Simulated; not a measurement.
**Pa, body-centred tetragonal: geometry optimisation**

The calculation used DFT, revPBE, plane waves (420 eV) with PAW, scalar-relativistic. (PAW data from PBE, frozen cores regenerated.)

k-point mesh 13×13×11, Fermi-Dirac smearing 0.1 eV, no spin polarisation. The volume is held at 95.0 % of the element's usual volume; shape and atoms relax.

Starting structure:

```
CELL_PARAMETERS angstrom
-1.92919 1.92919 1.59152
1.92919 -1.92919 1.59152
1.92919 1.92919 -1.59152
ATOMIC_POSITIONS crystal
Pa 0.00000 0.00000 0.00000
```

Question: What cell and pressure does it end with?

Answer: C2/m (spin ignored) with a = 3.874 Å, c = 3.157 Å (c/a = 0.815), at 6.1 GPa.

Question: How much energy does the relaxation gain?

Answer: 1.5 meV per atom.

The k-point mesh keeps fewer symmetry operations than the starting structure has, so the cell can leave it.

The revPBE relaxation behind this took 7.3 s of wall time on 4 threads (processor not recorded). The program was a development build.
